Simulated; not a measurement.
# C₃H₅F₂ radical: a spread of methods and bases

Aim: run C₃H₅F₂ radical under a spread of inputs, and see what each costs and gives.

Method: the settings change from run to run; program: unnamed code, Gaussian basis.

**1. The relaxed structure**

The geometry comes from an earlier relaxation with PBE0-D4 in a triple-zeta def2 set; it is a stationary point, not always the lowest conformer.

SMILES `F[CH]CCF`, 10 atoms, charge 0, spin multiplicity 2.

Atoms are counted from 1 here; the program's logs count them from 0.

Bond lengths: F1–C2 1.343 Å, C2–C3 1.475 Å, C2–H6 1.084 Å, C3–C4 1.520 Å, C3–H7 1.097 Å, C3–H8 1.093 Å, C4–F5 1.382 Å, C4–H9 1.093 Å, C4–H10 1.094 Å. Angles: F1–C2–C3 115.3°, F1–C2–H6 113.1°, C3–C2–H6 124.2°, C2–C3–C4 114.0°, C2–C3–H7 109.7°, C2–C3–H8 108.8°, C4–C3–H7 107.7°, C4–C3–H8 109.0°, H7–C3–H8 107.5°, C3–C4–F5 110.0°, C3–C4–H9 111.0°, C3–C4–H10 110.7°, F5–C4–H9 107.9°, F5–C4–H10 107.8°, H9–C4–H10 109.3°.

**2. PBE/def2-SVPD**

This run has charge +1, multiplicity 1, D3(BJ) dispersion.

Contents of in.yaml:

```yaml
crystal:
  periodic: [false, false, false]
  atoms:
    - {symbol: F, position_ang: [-1.857863, -0.497887, 0.983204]}
    - {symbol: C, position_ang: [-0.541893, -0.426695, 1.240500]}
    - {symbol: C, position_ang: [0.338622, -0.573799, 0.065760]}
    - {symbol: C, position_ang: [0.239046, 0.571360, -0.929322]}
    - {symbol: F, position_ang: [0.684036, 1.743136, -0.346068]}
    - {symbol: H, position_ang: [-0.310107, 0.189030, 2.101619]}
    - {symbol: H, position_ang: [0.091516, -1.500599, -0.467015]}
    - {symbol: H, position_ang: [1.373377, -0.658580, 0.408801]}
    - {symbol: H, position_ang: [-0.795557, 0.726436, -1.247337]}
    - {symbol: H, position_ang: [0.862024, 0.376498, -1.807242]}
basis:
  gaussian: {orbitals: def2-SVPD}
total_charge: 1
hamiltonian: {xc: {name: PBE}, dispersion: d3bj}
```

The run is started by

```console
dft run in.yaml --threads 4 --pin off --events-out ev --progress --plain --max-ram 10444MiB
```

The program printed:

```text
Functional definition: PBE
  name "PBE"
  cite "Perdew, Burke & Ernzerhof, Phys. Rev. Lett. 77, 3865 (1996) doi:10.1103/PhysRevLett.77.3865"
  parent pbe
  parameter kappa = 0.804
  parameter beta = 0.06672455060314922
  exchange = pbe_x(kappa = kappa, mu = beta*pi^2/3)
  correlation = pbe_c(beta = beta)
1197 factors; their error is unknown
mean field evaluation 1: about -8588.8591 eV, gradient 7.6e1 eV
mean field evaluation 2: about -8517.2849 eV, gradient 1.8e2 eV
mean field evaluation 4: about -8600.3444 eV, gradient 1.2e1 eV
mean field evaluation 8: about -8600.7716 eV, gradient 3.7e-1 eV
mean field evaluation 16: about -8600.6978 eV, gradient 4.6e-4 eV
mean field -8600.69779310 eV, -316.0698141341 hartree, gradient 7.0e-5 eV, S^2 0.000000; 0 other end points of the search recorded, 0 dependent functions left out
reference -8600.69783850 eV, -316.0698158027 hartree; 20, 20 occupied and 126, 126 virtual orbitals, 1197 factors
Total energy: -8600.85813584 eV, -316.0757066212 hartree
```

It took 0.7 s on 4 threads of INTEL XEON PLATINUM 8581C at 2.10GHz, shared host.

**3. LC-wPBE/ANO-RCC-VTZP**

Set apart from the defaults: restricted open-shell orbitals, atoms shaken by 0.15 Å.

Contents of in.yaml:

```yaml
crystal:
  periodic: [false, false, false]
  atoms:
    - {symbol: F, position_ang: [-1.959925, -0.306216, 0.924177]}
    - {symbol: C, position_ang: [-0.381633, -0.424094, 1.437045]}
    - {symbol: C, position_ang: [0.377320, -0.301507, 0.028269]}
    - {symbol: C, position_ang: [0.090823, 0.434127, -0.802796]}
    - {symbol: F, position_ang: [0.631404, 1.980844, -0.309704]}
    - {symbol: H, position_ang: [-0.143074, 0.123572, 2.148651]}
    - {symbol: H, position_ang: [0.079085, -1.374813, -0.560370]}
    - {symbol: H, position_ang: [1.578167, -0.849673, 0.423186]}
    - {symbol: H, position_ang: [-0.829261, 0.917886, -0.905892]}
    - {symbol: H, position_ang: [0.721434, 0.218914, -1.742499]}
basis:
  gaussian: {orbitals: ANO-RCC-VTZP}
magnetization: {spin_polarized: false, initial_magnetization: 1}
hamiltonian: {xc: {name: LC-wPBE}}
output: {forces: true}
```

Same command.

The program printed, shortened:

```text
Functional definition: LC-wPBE
  name "LC-wPBE"
  cite "Vydrov & Scuseria, J. Chem. Phys. 125, 234109 (2006) doi:10.1063/1.2409292"
  cite "Heyd & Scuseria, J. Chem. Phys. 120, 7274 (2004) doi:10.1063/1.1668634"
  cite "Ernzerhof & Perdew, J. Chem. Phys. 109, 3313 (1998) doi:10.1063/1.476928"
  cite "Perdew, Burke & Ernzerhof, Phys. Rev. Lett. 77, 3865 (1996) doi:10.1103/PhysRevLett.77.3865"
  parent pbe
[...]
1358 factors; their error is unknown
502 factors; integrals over basis functions are off by at most 3.3e-5 eV
[...]
mean field -8621.51397639 eV, -316.8347947602 hartree, gradient 3.3e-5 eV, S^2 0.750000; 0 other end points of the search recorded, 0 dependent functions left out
[...]
reference -8621.51397640 eV, -316.8347947607 hartree; 21, 20 occupied and 199, 200 virtual orbitals, 1358 factors
Total energy: -8621.51397640 eV, -316.8347947607 hartree
Relativity: scalar
Atom 0 at    -1.959925    -0.306216     0.924177 Å, force     4.509933    -0.264614     2.262733 eV/Å
Atom 1 at    -0.381633    -0.424094     1.437045 Å, force    -5.278496    -3.972486   -11.885877 eV/Å
Atom 2 at     0.377320    -0.301507     0.028269 Å, force     6.638264   -22.755993    21.234196 eV/Å
Atom 3 at     0.090823     0.434127    -0.802796 Å, force    -1.112485    18.237905   -18.102347 eV/Å
Atom 4 at     0.631404     1.980844    -0.309704 Å, force    -0.178453    -1.962325    -0.704096 eV/Å
Atom 5 at    -0.143074     0.123572     2.148651 Å, force     1.480287     5.136590     7.048690 eV/Å
Atom 6 at     0.079085    -1.374813    -0.560370 Å, force     0.392689     2.358556     1.640912 eV/Å
Atom 7 at     1.578167    -0.849673     0.423186 Å, force    -3.236978     2.509501    -1.861542 eV/Å
Atom 8 at    -0.829261     0.917886    -0.905892 Å, force    -1.797253    -0.426256    -0.602489 eV/Å
Atom 9 at     0.721434     0.218914    -1.742499 Å, force    -1.417507     1.139123     0.969820 eV/Å
Dipole moment:     0.360328    -0.771792    -0.084699 e Å
```

It took 7.5 s on 4 threads of INTEL XEON PLATINUM 8581C at 2.10GHz, shared host; peak memory 0.76 GiB.

Largest force 31.824 eV/Å, dipole 4.11 D.

**4. r2SCAN50/def2-mTZVPP**

Options: restricted open-shell orbitals, D4 dispersion, relativity set to none.

Contents of in.yaml:

```yaml
crystal:
  periodic: [false, false, false]
  atoms:
    - {symbol: F, position_ang: [-1.857863, -0.497887, 0.983204]}
    - {symbol: C, position_ang: [-0.541893, -0.426695, 1.240500]}
    - {symbol: C, position_ang: [0.338622, -0.573799, 0.065760]}
    - {symbol: C, position_ang: [0.239046, 0.571360, -0.929322]}
    - {symbol: F, position_ang: [0.684036, 1.743136, -0.346068]}
    - {symbol: H, position_ang: [-0.310107, 0.189030, 2.101619]}
    - {symbol: H, position_ang: [0.091516, -1.500599, -0.467015]}
    - {symbol: H, position_ang: [1.373377, -0.658580, 0.408801]}
    - {symbol: H, position_ang: [-0.795557, 0.726436, -1.247337]}
    - {symbol: H, position_ang: [0.862024, 0.376498, -1.807242]}
basis:
  gaussian: {orbitals: def2-mTZVPP}
magnetization: {spin_polarized: false, initial_magnetization: 1}
hamiltonian: {xc: {name: r2SCAN50}, dispersion: d4, pseudopotentials: {relativity: none}}
```

Same command.

The program printed, shortened:

```text
Functional definition: r2SCAN50
  name "r2SCAN50"
  cite "Bursch, Neugebauer, Ehlert & Grimme, J. Chem. Phys. 156, 134105 (2022) doi:10.1063/5.0086040"
  cite "Furness, Kaplan, Ning, Perdew & Sun, J. Phys. Chem. Lett. 11, 8208 (2020) doi:10.1021/acs.jpclett.0c02405"
  cite "Furness, Kaplan, Ning, Perdew & Sun, J. Phys. Chem. Lett. 11, 9248 (2020) doi:10.1021/acs.jpclett.0c03077"
  parent r2scan
[...]
1353 factors; their error is unknown
[...]
mean field -8621.67809395 eV, -316.8408259694 hartree, gradient 2.1e-5 eV, S^2 0.750000; 0 other end points of the search recorded, 0 dependent functions left out
reference -8621.67809905 eV, -316.8408261568 hartree; 21, 20 occupied and 109, 110 virtual orbitals, 1353 factors
Total energy: -8621.72405459 eV, -316.8425149916 hartree
```

It took 1.9 s on 4 threads of INTEL XEON PLATINUM 8581C at 2.10GHz, shared host.

**5. B97/def2-SVPD**

Set apart from the defaults: charge +1, multiplicity 1, a point charge of 2.00 e beside it, the search for lower states set to full.

Changes to in.yaml since step 4:

```diff
@@ -14,4 +14,6 @@
 basis:
-  gaussian: {orbitals: def2-mTZVPP}
-magnetization: {spin_polarized: false, initial_magnetization: 1}
-hamiltonian: {xc: {name: r2SCAN50}, dispersion: d4, pseudopotentials: {relativity: none}}
+  gaussian: {orbitals: def2-SVPD, point_charges: [{charge: 2.00, position_ang: [6.312, -0.831, 0.341]}]}
+total_charge: 1
+hamiltonian: {xc: {name: B97}}
+scf: {lower_state_search: full}
+output: {forces: true}
```

Launched as before.

The program printed, shortened:

```text
Functional definition: B97
  name "B97"
  cite "Becke, J. Chem. Phys. 107, 8554 (1997) doi:10.1063/1.475007"
[...]
      + integral(e_c_pw_opposite_spin*poly(b97_u_opposite, cos0, cos1, cos2))
1197 factors; their error is unknown
[...]
mean field -8602.80358592 eV, -316.1472005929 hartree, gradient 1.2e-5 eV, S^2 0.000000; 1 other end points of the search recorded, 0 dependent functions left out
[...]
reference -8602.80361553 eV, -316.1472016810 hartree; 20, 20 occupied and 126, 126 virtual orbitals, 1197 factors
Total energy: -8602.80361553 eV, -316.1472016810 hartree
Atom 0 at    -1.857863    -0.497887     0.983204 Å, force     3.821949    -0.443528     1.284388 eV/Å
Atom 1 at    -0.541893    -0.426695     1.240500 Å, force    -4.018580     1.900336    -3.548389 eV/Å
Atom 2 at     0.338622    -0.573799     0.065760 Å, force     0.316873    -1.950346     1.757347 eV/Å
Atom 3 at     0.239046     0.571360    -0.929322 Å, force    -0.651289     2.067893    -0.459336 eV/Å
Atom 4 at     0.684036     1.743136    -0.346068 Å, force     0.054354    -0.526824    -0.000232 eV/Å
Atom 5 at    -0.310107     0.189030     2.101619 Å, force     0.042000    -0.427002     1.290003 eV/Å
Atom 6 at     0.091516    -1.500599    -0.467015 Å, force    -0.295635    -0.243899    -0.302564 eV/Å
Atom 7 at     1.373377    -0.658580     0.408801 Å, force     0.197704     0.048267     0.219458 eV/Å
Atom 8 at    -0.795557     0.726436    -1.247337 Å, force    -0.262606    -0.017341    -0.136264 eV/Å
Atom 9 at     0.862024     0.376498    -1.807242 Å, force     0.180903    -0.395484    -0.101374 eV/Å
Dipole moment:    -0.199202    -0.706578     0.333723 e Å
```

It took 2.4 s on 4 threads of INTEL XEON PLATINUM 8581C at 2.10GHz, shared host.

Largest force 5.688 eV/Å.

**6. wPBEh/aug-pcseg-2**

Options: atoms shaken by 0.03 Å, finite nuclei, the search for lower states set to off.

Contents of in.yaml:

```yaml
crystal:
  periodic: [false, false, false]
  atoms:
    - {symbol: F, position_ang: [-1.856093, -0.487535, 0.930391]}
    - {symbol: C, position_ang: [-0.557505, -0.415656, 1.263296]}
    - {symbol: C, position_ang: [0.376394, -0.604707, 0.054295]}
    - {symbol: C, position_ang: [0.293553, 0.570868, -0.954362]}
    - {symbol: F, position_ang: [0.668592, 1.750718, -0.346647]}
    - {symbol: H, position_ang: [-0.296328, 0.189219, 2.110356]}
    - {symbol: H, position_ang: [0.094246, -1.508650, -0.414063]}
    - {symbol: H, position_ang: [1.393354, -0.738183, 0.380493]}
    - {symbol: H, position_ang: [-0.803842, 0.734205, -1.253989]}
    - {symbol: H, position_ang: [0.883921, 0.382428, -1.806217]}
basis:
  gaussian: {orbitals: aug-pcseg-2, nuclear_model: gaussian}
magnetization: {spin_polarized: true, initial_magnetization: 1}
hamiltonian: {xc: {name: wPBEh}}
scf: {lower_state_search: off}
```

Launched as before.

The program printed, shortened:

```text
Functional definition: wPBEh
  name "wPBEh"
  cite "Heyd, Scuseria & Ernzerhof, J. Chem. Phys. 118, 8207 (2003) doi:10.1063/1.1564060"
  cite "Krukau, Vydrov, Izmaylov & Scuseria, J. Chem. Phys. 125, 224106 (2006) doi:10.1063/1.2404663"
  cite "Heyd & Scuseria, J. Chem. Phys. 120, 7274 (2004) doi:10.1063/1.1668634"
  cite "Ernzerhof & Perdew, J. Chem. Phys. 109, 3313 (1998) doi:10.1063/1.476928"
  cite "Perdew, Burke & Ernzerhof, Phys. Rev. Lett. 77, 3865 (1996) doi:10.1103/PhysRevLett.77.3865"
  parent pbe
[...]
1309 factors; their error is unknown
159 factors; integrals over basis functions are off by at most 1.4e-6 eV
[...]
mean field -8619.56296061 eV, -316.7630962526 hartree, gradient 9.5e-6 eV, S^2 0.754471; 0 other end points of the search recorded, 0 dependent functions left out
reference -8619.56302893 eV, -316.7630987635 hartree; 21, 20 occupied and 324, 325 virtual orbitals, 1309 factors
Total energy: -8619.56302893 eV, -316.7630987635 hartree
Checks for a lower state left out: stability, starts, cluster_reference, orbital_swaps, neighbouring_geometries, increment
```

It took 5 s on 4 threads of INTEL XEON PLATINUM 8581C at 2.10GHz, shared host; peak memory 1.3 GiB.

⟨S²⟩ 0.754.

**7. PBEsol/def2-TZVP**

This run has restricted open-shell orbitals, D3(BJ) with three-body dispersion.

Contents of in.yaml:

```yaml
crystal:
  periodic: [false, false, false]
  atoms:
    - {symbol: F, position_ang: [-1.857863, -0.497887, 0.983204]}
    - {symbol: C, position_ang: [-0.541893, -0.426695, 1.240500]}
    - {symbol: C, position_ang: [0.338622, -0.573799, 0.065760]}
    - {symbol: C, position_ang: [0.239046, 0.571360, -0.929322]}
    - {symbol: F, position_ang: [0.684036, 1.743136, -0.346068]}
    - {symbol: H, position_ang: [-0.310107, 0.189030, 2.101619]}
    - {symbol: H, position_ang: [0.091516, -1.500599, -0.467015]}
    - {symbol: H, position_ang: [1.373377, -0.658580, 0.408801]}
    - {symbol: H, position_ang: [-0.795557, 0.726436, -1.247337]}
    - {symbol: H, position_ang: [0.862024, 0.376498, -1.807242]}
basis:
  gaussian: {orbitals: def2-TZVP}
magnetization: {spin_polarized: false, initial_magnetization: 1}
hamiltonian: {xc: {name: PBEsol}, dispersion: d3bjatm}
output: {forces: true}
```

Same command.

The program printed, shortened:

```text
Functional definition: PBEsol
  name "PBEsol"
  cite "Perdew et al., Phys. Rev. Lett. 100, 136406 (2008) doi:10.1103/PhysRevLett.100.136406"
  cite "Perdew, Burke & Ernzerhof, Phys. Rev. Lett. 77, 3865 (1996) doi:10.1103/PhysRevLett.77.3865"
  parent pbesol
[...]
1072 factors; their error is unknown
[...]
mean field -8588.70532594 eV, -315.6290990948 hartree, gradient 2.5e-5 eV, S^2 0.750000; 0 other end points of the search recorded, 0 dependent functions left out
[...]
reference -8588.70536066 eV, -315.6291003707 hartree; 21, 20 occupied and 164, 165 virtual orbitals, 1072 factors
Total energy: -8588.75955943 eV, -315.6310921386 hartree
Atom 0 at    -1.857863    -0.497887     0.983204 Å, force    -0.297893    -0.029536    -0.052466 eV/Å
Atom 1 at    -0.541893    -0.426695     1.240500 Å, force     0.213732    -0.167576    -0.284831 eV/Å
Atom 2 at     0.338622    -0.573799     0.065760 Å, force    -0.267585     0.198348     0.200646 eV/Å
Atom 3 at     0.239046     0.571360    -0.929322 Å, force     0.057940    -0.084765     0.190576 eV/Å
Atom 4 at     0.684036     1.743136    -0.346068 Å, force     0.110218     0.270659     0.141417 eV/Å
Atom 5 at    -0.310107     0.189030     2.101619 Å, force     0.086899     0.208949     0.321323 eV/Å
Atom 6 at     0.091516    -1.500599    -0.467015 Å, force    -0.073640    -0.303462    -0.189253 eV/Å
Atom 7 at     1.373377    -0.658580     0.408801 Å, force     0.330664    -0.025592     0.102036 eV/Å
Atom 8 at    -0.795557     0.726436    -1.247337 Å, force    -0.375122     0.023419    -0.108321 eV/Å
Atom 9 at     0.862024     0.376498    -1.807242 Å, force     0.214789    -0.090444    -0.321126 eV/Å
Dipole moment:     0.164119    -0.213959    -0.165510 e Å
```

Wall time 1.6 s (4 threads of INTEL XEON PLATINUM 8581C at 2.10GHz, shared host).

Largest force 0.397 eV/Å, dipole 1.52 D.

**8. PBEsol/def2-TZVPD**

This run has D4 dispersion.

Changes to in.yaml since step 7:

```diff
@@ -14,5 +14,4 @@
 basis:
-  gaussian: {orbitals: def2-TZVP}
-magnetization: {spin_polarized: false, initial_magnetization: 1}
-hamiltonian: {xc: {name: PBEsol}, dispersion: d3bjatm}
-output: {forces: true}
+  gaussian: {orbitals: def2-TZVPD}
+magnetization: {spin_polarized: true, initial_magnetization: 1}
+hamiltonian: {xc: {name: PBEsol}, dispersion: d4}
```

Launched as before.

The program printed:

```text
Functional definition: PBEsol
  name "PBEsol"
  cite "Perdew et al., Phys. Rev. Lett. 100, 136406 (2008) doi:10.1103/PhysRevLett.100.136406"
  cite "Perdew, Burke & Ernzerhof, Phys. Rev. Lett. 77, 3865 (1996) doi:10.1103/PhysRevLett.77.3865"
  parent pbesol
  exchange = pbesol_x
  correlation = pbesol_c
1171 factors; their error is unknown
mean field evaluation 1: about -8580.2921 eV, gradient 4.3e1 eV
mean field evaluation 2: about -8569.2747 eV, gradient 6.2e1 eV
mean field evaluation 4: about -8588.7559 eV, gradient 6.1e0 eV
mean field evaluation 8: about -8588.8554 eV, gradient 3.2e-1 eV
mean field evaluation 16: about -8588.8143 eV, gradient 6.7e-3 eV
mean field -8588.81433481 eV, -315.6331050967 hartree, gradient 1.7e-5 eV, S^2 0.752672; 0 other end points of the search recorded, 0 dependent functions left out
reference -8588.81439338 eV, -315.6331072493 hartree; 21, 20 occupied and 215, 216 virtual orbitals, 1171 factors
Total energy: -8588.86116200 eV, -315.6348259644 hartree
```

Wall time 2.1 s (4 threads of INTEL XEON PLATINUM 8581C at 2.10GHz, shared host).

⟨S²⟩ 0.753.

**9. RPA/cc-pVDZ**

Set apart from the defaults: restricted open-shell orbitals, density fitting with cc-pVTZ-jkfit.

Changes to in.yaml since step 8:

```diff
@@ -14,4 +14,5 @@
 basis:
-  gaussian: {orbitals: def2-TZVPD}
-magnetization: {spin_polarized: true, initial_magnetization: 1}
-hamiltonian: {xc: {name: PBEsol}, dispersion: d4}
+  gaussian: {orbitals: cc-pVDZ, fitting: {mean_field: cc-pVTZ-jkfit}}
+magnetization: {spin_polarized: false, initial_magnetization: 1}
+hamiltonian: {xc: {name: HF}}
+correlation: {method: rpa}
```

Same command.

The program printed:

```text
Functional definition: HF
  name "HF"
  cite "Fock, Z. Phys. 61, 126 (1930) doi:10.1007/BF01340294"
  parent pbe
  exchange = exact_x
  correlation = 0
545 factors; integrals over basis functions are off by at most 1.6e-1 eV
mean field evaluation 1: about -8578.5375 eV, gradient 2.9e1 eV
mean field evaluation 2: about -8580.6882 eV, gradient 1.3e1 eV
mean field evaluation 4: about -8581.0442 eV, gradient 7.4e-1 eV
mean field -8581.04724128 eV, -315.3476696742 hartree, gradient 1.1e-6 eV, S^2 0.750000; 0 other end points of the search recorded, 0 dependent functions left out
mean field evaluation 8: about -8578.5512 eV, gradient 2.1e1 eV
5 core orbitals not correlated: weight in the atoms' cores, before any rotation towards them, 1.000 or more for the frozen orbitals, at most 0.000 for the correlated occupied ones
reference -8581.04724128 eV, -315.3476696742 hartree; 16, 15 occupied and 74, 75 virtual orbitals, 545 factors
Total energy: -8604.84745830 eV, -316.2223115175 hartree
```

Wall time 0.45 s (4 threads of INTEL XEON PLATINUM 8581C at 2.10GHz, shared host).

**10. wB97X/def2-mTZVP**

This run has charge -1, multiplicity 1, atoms shaken by 0.15 Å, relativity set to none, the search for lower states set to off.

Contents of in.yaml:

```yaml
crystal:
  periodic: [false, false, false]
  atoms:
    - {symbol: F, position_ang: [-1.768223, -0.322874, 1.171307]}
    - {symbol: C, position_ang: [-0.275507, -0.725059, 1.480155]}
    - {symbol: C, position_ang: [0.316967, -0.605519, -0.212708]}
    - {symbol: C, position_ang: [0.381310, 0.642937, -0.907001]}
    - {symbol: F, position_ang: [0.791681, 1.747416, -0.372411]}
    - {symbol: H, position_ang: [-0.315903, -0.040232, 2.006102]}
    - {symbol: H, position_ang: [0.042455, -1.631665, -0.470609]}
    - {symbol: H, position_ang: [1.550994, -0.624807, 0.471714]}
    - {symbol: H, position_ang: [-0.739625, 0.804180, -1.384534]}
    - {symbol: H, position_ang: [0.874595, 0.153392, -1.528234]}
basis:
  gaussian: {orbitals: def2-mTZVP}
total_charge: -1
hamiltonian: {xc: {name: wB97X}, pseudopotentials: {relativity: none}}
scf: {lower_state_search: off}
```

Launched as before.

The program printed, shortened:

```text
Functional definition: wB97X
  name "wB97X"
  cite "Chai & Head-Gordon, J. Chem. Phys. 128, 084106 (2008) doi:10.1063/1.2834918"
  cite "Becke, J. Chem. Phys. 107, 8554 (1997) doi:10.1063/1.475007"
[...]
  # The coefficients of nought are those of the uniform gas.
[...]
      + exact_x_lr(omega)
[...]
      + integral(e_c_pw_opposite_spin*poly(b97_u_opposite, 1, cos1, cos2, cos3, cos4))
[...]
1058 factors; their error is unknown
266 factors; integrals over basis functions are off by at most 6.8e-6 eV
[...]
mean field -8619.16480550 eV, -316.7484643225 hartree, gradient 5.5e-6 eV, S^2 0.000000; 0 other end points of the search recorded, 0 dependent functions left out
reference -8619.16477686 eV, -316.7484632701 hartree; 21, 21 occupied and 89, 89 virtual orbitals, 1058 factors
Total energy: -8619.16477686 eV, -316.7484632701 hartree
Checks for a lower state left out: stability, starts, cluster_reference, orbital_swaps, neighbouring_geometries, increment
```

Run time: 0.9 s. Hardware: 4 threads of INTEL XEON PLATINUM 8581C at 2.10GHz, shared host.

**11. The runs in one table**

```tsv
level	charge	multiplicity	geometry	functions	energy (eV)	time
PBE/def2-SVPD	1	1	relaxed	146	-8600.858	0.7 s
LC-wPBE/ANO-RCC-VTZP	0	2	shaken	220	-8621.514	7.5 s
r2SCAN50/def2-mTZVPP	0	2	relaxed	130	-8621.724	1.9 s
B97/def2-SVPD	1	1	relaxed, point charge	146	-8602.804	2.4 s
wPBEh/aug-pcseg-2	0	2	shaken	345	-8619.563	5 s
PBEsol/def2-TZVP	0	2	relaxed	185	-8588.760	1.6 s
PBEsol/def2-TZVPD	0	2	relaxed	236	-8588.861	2.1 s
RPA/cc-pVDZ	0	2	relaxed	95	-8604.847	0.45 s
wB97X/def2-mTZVP	-1	1	shaken	110	-8619.165	0.9 s
```

**12. Outcome**

| quantity | value |
| --- | --- |
| runs | 9 |
| quickest | RPA/cc-pVDZ, 0.45 s |
| slowest | LC-wPBE/ANO-RCC-VTZP, 7.5 s |
| spread of total energies, same state and geometry | 33.0 eV |

In words: Run time spans a factor of 17, from RPA/cc-pVDZ to LC-wPBE/ANO-RCC-VTZP. The jobs differ in tasks and options as well as level. The totals spread over 33 eV; they can't be compared across methods or bases. At the PBE0-D4/def2-TZVP geometry and in the same state, the sound runs without point charges leave forces up to 0.40 eV/Å (PBEsol/def2-TZVP), against 31.8 eV/Å where the atoms were moved.

Hardware for the timed runs behind this: 4 threads of Intel Xeon Platinum 8581C. The machines were shared, and the program was a development build.
